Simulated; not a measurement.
# PS2 (doublet): correlated methods under varied settings at distance S1–P2 = 1.911 Å

What do other methods and options give for PS2 (doublet) at this geometry, and how long do they take?

Method: the settings change from run to run; program: unnamed code, Gaussian basis.

40 further runs of the same task are left out: 4 for a known fault of the program, 30 that didn't finish, 6 set aside as unsound or not needed.

## Step 1: The geometry

The geometry derives from a PBE0/def2-TZVP stationary point (not a proven minimum). One bond is set to the value named and the two fragments are kept rigid.

3 atoms, charge 0, spin multiplicity 2.

Atoms are counted from 1 here; the program's logs count them from 0.

Bond lengths: S1–P2 1.911 Å, P2–S3 1.911 Å. Angles: S1–P2–S3 132.6°.

As a file:

```xyz
3

S     0.00000   -0.25002    1.75040
P     0.00000    0.51766    0.00000
S     0.00000   -0.25002   -1.75040
```

## Step 2: BCCD on UHF/def2-SVP

in.yaml reads:

```yaml
crystal:
  periodic: [false, false, false]
  atoms:
    - {symbol: S, position_ang: [0.000000, -0.250020, 1.750402]}
    - {symbol: P, position_ang: [0.000000, 0.517658, 0.000000]}
    - {symbol: S, position_ang: [0.000000, -0.250020, -1.750402]}
basis:
  gaussian: {orbitals: def2-SVP}
magnetization: {spin_polarized: true, initial_magnetization: 1}
correlation: {method: bccd, electrons: outside_noble_gas}
```

On the command line:

```bash
$ dft run in.yaml --threads 1 --pin off --events-out ev --progress --plain --max-ram 2393MiB
```

The program printed:

```text
Functional definition: HF
  name "HF"
  cite "Fock, Z. Phys. 61, 126 (1930) doi:10.1007/BF01340294"
  parent pbe
  exchange = exact_x
  correlation = 0
476 factors; integrals over basis functions are off by at most 1.1e-3 eV
mean field evaluation 1: about -30895.1088 eV, gradient 1.4e1 eV
mean field evaluation 2: about -30895.1167 eV, gradient 1.4e1 eV
mean field evaluation 4: about -30896.4904 eV, gradient 1.7e0 eV
mean field evaluation 8: about -30896.5366 eV, gradient 3.1e-3 eV
mean field evaluation 16: about -30896.5258 eV, gradient 1.9e-1 eV
mean field evaluation 32: about -30895.4338 eV, gradient 5.6e0 eV
mean field evaluation 64: about -30894.8162 eV, gradient 8.3e-4 eV
mean field evaluation 96: about -30894.3853 eV, gradient 3.6e-4 eV
mean field evaluation 128: about -30893.3237 eV, gradient 5.0e-2 eV
mean field evaluation 160: about -30895.3920 eV, gradient 1.8e-3 eV
mean field -30896.53664840 eV, -1135.4267794042 hartree, gradient 5.6e-6 eV, S^2 0.780861; 11 other end points of the search recorded, 0 dependent functions left out
determinant -30896.53664840 eV, -1135.4267794042 hartree, with singles and doubles -30907.00988328 eV, -1135.8116636869 hartree
determinant -30895.39198231 eV, -1135.3847137012 hartree, with singles and doubles -30905.39094216 eV, -1135.7521686980 hartree
determinant -30894.81618794 eV, -1135.3635536484 hartree, with singles and doubles -30905.38142727 eV, -1135.7518190324 hartree
determinant -30894.38529623 eV, -1135.3477186700 hartree, with singles and doubles -30904.10484693 eV, -1135.7049055701 hartree
determinant -30894.32923873 eV, -1135.3456585949 hartree, with singles and doubles -30904.88696973 eV, -1135.7336480527 hartree
determinant -30894.09848094 eV, -1135.3371784026 hartree, with singles and doubles -30903.95363192 eV, -1135.6993485209 hartree
determinant -30894.02817285 eV, -1135.3345946277 hartree, with singles and doubles -30903.95558255 eV, -1135.6994202053 hartree
determinant -30893.32165245 eV, -1135.3086304820 hartree, with singles and doubles -30903.62812606 eV, -1135.6873864011 hartree
15 core orbitals not correlated: weight in the atoms' cores, before any rotation towards them, 1.000 or more for the frozen orbitals, at most 0.000 for the correlated occupied ones
reference -30896.53664840 eV, -1135.4267794042 hartree; 9, 8 occupied and 30, 31 virtual orbitals, 476 factors
second order -9.77865368 eV of doubles, -0.00000000 eV of singles
cycle   1  -10.41576299 eV  change    5.7e-2 eV  update   2.1e-2
cycle   2  -10.42682207 eV  change   -1.1e-2 eV  update   6.4e-3
cycle   3  -10.42769611 eV  change   -8.7e-4 eV  update   1.9e-3
cycle   4  -10.42528752 eV  change    2.4e-3 eV  update   8.9e-4
cycle   5  -10.42591153 eV  change   -6.2e-4 eV  update   5.3e-4
cycle   6  -10.42603364 eV  change   -1.2e-4 eV  update   2.4e-4
cycle   7  -10.42597087 eV  change    6.3e-5 eV  update   9.4e-5
cycle   8  -10.42594761 eV  change    2.3e-5 eV  update   4.2e-5
cycle   9  -10.42594243 eV  change    5.2e-6 eV  update   1.4e-5
WARN: the results are in doubt because among natural orbitals full CI differs from the method by -0.095 eV
Total energy: -30906.96259083 eV, -1135.8099257215 hartree
In doubt: among natural orbitals full CI differs from the method by -0.095 eV
```

It took 8 s on 1 thread of Arm Neoverse V1, shared host.

From the report: ⟨S²⟩ of the determinant 0.781 (pure doublet: 0.75); correlation -10.4259 eV; largest double amplitude 0.09. The program marks this result as in doubt; its last lines say why.

## Step 3: CCSD/6-31G

Changes to in.yaml since step 2:

```diff
@@ -7,4 +7,7 @@
 basis:
-  gaussian: {orbitals: def2-SVP}
+  gaussian: {orbitals: 6-31G}
 magnetization: {spin_polarized: true, initial_magnetization: 1}
-correlation: {method: bccd, electrons: outside_noble_gas}
+hamiltonian: {xc: {name: PBE0}}
+correlation: {method: ccsd, electrons: all}
+accuracy: high
+output: {forces: true}
```

The command is unchanged.

The program printed:

```text
Functional definition: PBE0
  name "PBE0"
  cite "Adamo & Barone, J. Chem. Phys. 110, 6158 (1999) doi:10.1063/1.478522"
  cite "Perdew, Burke & Ernzerhof, Phys. Rev. Lett. 77, 3865 (1996) doi:10.1103/PhysRevLett.77.3865"
  parent pbe
  parameter a = 0.25
  parameter kappa = 0.804
  parameter beta = 0.06672455060314922
  exchange = (1 - a)*pbe_x(kappa = kappa, mu = beta*pi^2/3) + a*exact_x
  correlation = pbe_c(beta = beta)
801 factors; integrals over basis functions are off by at most 3.2e-9 eV
mean field evaluation 1: about -30942.4495 eV, gradient 1.3e1 eV
mean field evaluation 2: about -30942.4502 eV, gradient 1.3e1 eV
mean field evaluation 4: about -30943.7446 eV, gradient 6.7e-1 eV
mean field evaluation 8: about -30943.7485 eV, gradient 8.8e-3 eV
mean field evaluation 16: about -30943.7485 eV, gradient 2.1e-6 eV
mean field -30943.74847999 eV, -1137.1617822134 hartree, gradient 1.3e-8 eV, S^2 0.754119; 2 other end points of the search recorded, 0 dependent functions left out
reference -30900.65848518 eV, -1135.5782541118 hartree; 24, 23 occupied and 15, 16 virtual orbitals, 801 factors
second order -5.65972205 eV of doubles, -0.37258469 eV of singles
cycle   1  -5.24487335 eV  change    7.6e-1 eV  update   1.5e-1
cycle   2  -5.59274787 eV  change   -3.5e-1 eV  update   5.8e-2
cycle   3  -5.64076753 eV  change   -4.8e-2 eV  update   1.2e-2
cycle   4  -5.64504274 eV  change   -4.3e-3 eV  update   3.2e-3
cycle   5  -5.64423685 eV  change    8.1e-4 eV  update   1.3e-3
cycle   6  -5.64378971 eV  change    4.5e-4 eV  update   5.3e-4
cycle   7  -5.64375675 eV  change    3.3e-5 eV  update   2.1e-4
cycle   8  -5.64383609 eV  change   -7.9e-5 eV  update   7.9e-5
cycle   9  -5.64383379 eV  change    2.3e-6 eV  update   2.9e-5
cycle  10  -5.64383069 eV  change    3.1e-6 eV  update   1.1e-5
cycle  11  -5.64383665 eV  change   -6.0e-6 eV  update   4.2e-6
cycle  12  -5.64383446 eV  change    2.2e-6 eV  update   1.6e-6
cycle  13  -5.64383562 eV  change   -1.2e-6 eV  update   6.7e-7
cycle  14  -5.64383538 eV  change    2.4e-7 eV  update   2.2e-7
cycle  15  -5.64383535 eV  change    3.3e-8 eV  update   7.9e-8
cycle  16  -5.64383538 eV  change   -3.7e-8 eV  update   3.7e-8
cycle  17  -5.64383436 eV  change    1.0e-6 eV  update   2.5e-7
cycle  18  -5.64383455 eV  change   -1.9e-7 eV  update   9.6e-8
cycle  19  -5.64383444 eV  change    1.1e-7 eV  update   3.5e-8
cycle  20  -5.64383444 eV  change   5.4e-11 eV  update   1.2e-8
cycle  21  -5.64383444 eV  change    1.3e-9 eV  update   4.1e-9
WARN: the results are in doubt because among natural orbitals full CI differs from the method by -0.161 eV
the calculation of the forces begins
mean field evaluation 32: about -30900.6585 eV, gradient 1.0e1 eV
Total energy: -30906.30231962 eV, -1135.7856612019 hartree
Atom 0 at     0.000000    -0.250020     1.750402 Å, force     0.000000    -1.925800     4.405737 eV/Å
Atom 1 at     0.000000     0.517658     0.000000 Å, force    -0.000000     3.851600    -0.000000 eV/Å
Atom 2 at     0.000000    -0.250020    -1.750402 Å, force     0.000000    -1.925800    -4.405737 eV/Å
Dipole moment:     0.000000     0.066601     0.000000 e Å
In doubt: among natural orbitals full CI differs from the method by -0.161 eV
```

It took 30 s on 1 thread of Arm Neoverse V1, shared host; peak memory 0.31 GiB.

From the report: ⟨S²⟩ of the determinant 0.754 (pure doublet: 0.75); correlation -5.6438 eV; T1 0.008; largest double amplitude 0.10. The orbitals are Kohn-Sham ones, so correlation energy and T1 don't compare with those on Hartree-Fock orbitals. Mind the lines of doubt at the end of the log.

## Step 4: BCCD on ROHF/cc-pVDZ

in.yaml reads:

```yaml
crystal:
  periodic: [false, false, false]
  atoms:
    - {symbol: S, position_ang: [0.000000, -0.250020, 1.750402]}
    - {symbol: P, position_ang: [0.000000, 0.517658, 0.000000]}
    - {symbol: S, position_ang: [0.000000, -0.250020, -1.750402]}
basis:
  gaussian: {orbitals: cc-pVDZ}
magnetization: {spin_polarized: false, initial_magnetization: 1}
correlation: {method: bccd, electrons: valence}
accuracy: high
output: {forces: true}
```

Launched as before.

The program printed:

```text
Functional definition: HF
  name "HF"
  cite "Fock, Z. Phys. 61, 126 (1930) doi:10.1007/BF01340294"
  parent pbe
  exchange = exact_x
  correlation = 0
1122 factors; integrals over basis functions are off by at most 3.6e-9 eV
mean field evaluation 1: about -30905.1341 eV, gradient 1.8e1 eV
mean field evaluation 2: about -30905.1446 eV, gradient 1.8e1 eV
mean field evaluation 4: about -30906.3409 eV, gradient 1.9e0 eV
mean field evaluation 8: about -30906.3738 eV, gradient 1.4e-1 eV
mean field evaluation 16: about -30906.3743 eV, gradient 3.2e-7 eV
mean field evaluation 32: about -30906.0769 eV, gradient 2.5e0 eV
mean field evaluation 64: about -30904.1492 eV, gradient 2.6e-1 eV
mean field evaluation 96: about -30904.4495 eV, gradient 2.7e-4 eV
mean field -30906.37433211 eV, -1135.7883076122 hartree, gradient 2.2e-8 eV, S^2 0.750000; 5 other end points of the search recorded, 0 dependent functions left out
mean field evaluation 128: about -30906.5114 eV, gradient 5.1e-1 eV
determinant -30906.37433211 eV, -1135.7883076122 hartree, with singles and doubles -30917.14650785 eV, -1136.1841777689 hartree
determinant -30904.57959309 eV, -1135.7223521697 hartree, with singles and doubles -30915.43130269 eV, -1136.1211451420 hartree
determinant -30904.44952368 eV, -1135.7175722069 hartree, with singles and doubles -30915.46157884 eV, -1136.1222577700 hartree
determinant -30904.14557034 eV, -1135.7064021276 hartree, with singles and doubles -30915.05097516 eV, -1136.1071683630 hartree
15 core orbitals not correlated: weight in the atoms' cores, before any rotation towards them, 1.000 or more for the frozen orbitals, at most 0.000 for the correlated occupied ones
reference -30906.37433211 eV, -1135.7883076122 hartree; 9, 8 occupied and 30, 31 virtual orbitals, 1122 factors
second order -10.10644586 eV of doubles, -0.09601667 eV of singles
cycle   1  -10.73112754 eV  change    4.1e-2 eV  update   2.3e-2
cycle   2  -10.74165505 eV  change   -1.1e-2 eV  update   8.0e-3
cycle   3  -10.74291034 eV  change   -1.3e-3 eV  update   2.5e-3
cycle   4  -10.73968442 eV  change    3.2e-3 eV  update   1.2e-3
cycle   5  -10.74057797 eV  change   -8.9e-4 eV  update   6.6e-4
cycle   6  -10.74071797 eV  change   -1.4e-4 eV  update   3.0e-4
cycle   7  -10.74060923 eV  change    1.1e-4 eV  update   1.2e-4
cycle   8  -10.74057439 eV  change    3.5e-5 eV  update   5.3e-5
cycle   9  -10.74056668 eV  change    7.7e-6 eV  update   1.7e-5
cycle  10  -10.74056196 eV  change    4.7e-6 eV  update   6.9e-6
cycle  11  -10.74056664 eV  change   -4.7e-6 eV  update   3.5e-6
cycle  12  -10.74056631 eV  change    3.3e-7 eV  update   1.4e-6
cycle  13  -10.74056641 eV  change   -9.9e-8 eV  update   6.1e-7
cycle  14  -10.74056647 eV  change   -5.9e-8 eV  update   3.0e-7
cycle  15  -10.74056642 eV  change    4.9e-8 eV  update   1.3e-7
cycle  16  -10.74056640 eV  change    2.2e-8 eV  update   6.7e-8
cycle  17  -10.74056645 eV  change   -4.6e-8 eV  update   3.9e-8
cycle  18  -10.74056633 eV  change    1.1e-7 eV  update   1.1e-7
cycle  19  -10.74056636 eV  change   -3.0e-8 eV  update   3.5e-8
cycle  20  -10.74056635 eV  change    1.2e-8 eV  update   1.3e-8
cycle  21  -10.74056636 eV  change   -8.1e-9 eV  update   5.8e-9
cycle  22  -10.74056636 eV  change    2.0e-9 eV  update   2.9e-9
cycle  23  -10.74056635 eV  change   6.0e-10 eV  update   1.4e-9
WARN: the results are in doubt because among natural orbitals full CI differs from the method by -0.104 eV
the calculation of the forces begins
Total energy: -30917.11489847 eV, -1136.1830161455 hartree
Atom 0 at     0.000000    -0.250020     1.750402 Å, force    -0.000000    -0.418255     0.973691 eV/Å
Atom 1 at     0.000000     0.517658     0.000000 Å, force     0.000000     0.836510     0.000000 eV/Å
Atom 2 at     0.000000    -0.250020    -1.750402 Å, force    -0.000000    -0.418255    -0.973691 eV/Å
Dipole moment:    -0.000000     0.104495     0.000000 e Å
In doubt: among natural orbitals full CI differs from the method by -0.104 eV
```

It took 26 s on 1 thread of Arm Neoverse V1, shared host; peak memory 0.35 GiB.

From the report: correlation -10.7406 eV; largest double amplitude 0.08. The program marks this result as in doubt; its last lines say why.

## Step 5: All runs side by side

Where basis and cores are those of an earlier UCCSDT(Q)/cc-pVDZ run (-30917.8070 eV), and the state is the same kind, the miss against it is given. † marks a result that the program doubts.

```
                          level         correlated  functions  energy (eV)  from UCCSDT(Q) (meV)  time
         BCCD on UHF/def2-SVP †  outside noble gas         54  -30906.9626                         8 s
CCSD/6-31G (on PBE0 orbitals) †                all         39  -30906.3023                        30 s
         BCCD on ROHF/cc-pVDZ †            valence         54  -30917.1149                 692.1  26 s
```

## Step 6: Results

```
quantity                                  value
    runs                                      3
quickest            BCCD on UHF/def2-SVP †, 8 s
 slowest  CCSD/6-31G (on PBE0 orbitals) †, 30 s
```

What this shows: Total energies in different bases, with other cores or another treatment of relativity can't be set against each other. CCSD/6-31G (on PBE0 orbitals) † took 4 times as long as BCCD on UHF/def2-SVP †; the jobs differ in more than the method.
